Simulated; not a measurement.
Cubic ReO₃ was calculated with LDA (PAW).

Run with plane-wave cutoff 520 eV, 14×14×14 k mesh, Fermi–Dirac smearing 0.05 eV, no spin polarisation, scalar-relativistic PAW data made under PBE.

A third-order Birch–Murnaghan fit to the energies gives V0 = 12.905 Å³/atom, B0 = 274 GPa, B′ = 4.6.

```
V (Å³/atom)  P (GPa)
-----------  -------
12.131           ___
12.389         12.27
12.647          5.79
12.905          0.00
13.163           ___
13.422           ___
13.680        -13.97
```

### Question
Estimate the withheld pressures from this fit; the answers are the runs' own values.

### Answer

- 12.131, P (GPa): 19.51
- 13.163, P (GPa): -5.19
- 13.422, P (GPa): -9.83

The formula P = (3/2) B0 (x^(7/3) − x^(5/3)) [1 + (3/4)(B′ − 4)(x^(2/3) − 1)] with x = V0/V meets the computed pressures within 0.04 GPa when these rounded values are put in.

Measured, for comparison: equilibrium volume per atom 13.18 Å³/atom (12 K, no zero-point or thermal correction; as tabulated in Božin et al. (2012), arXiv:1206.7116). Computed less measured: equilibrium volume per atom -2.0 %.

Spin–orbit coupling is not included.

Static lattice: no zero-point or thermal effects.

The program is a first-principles code.
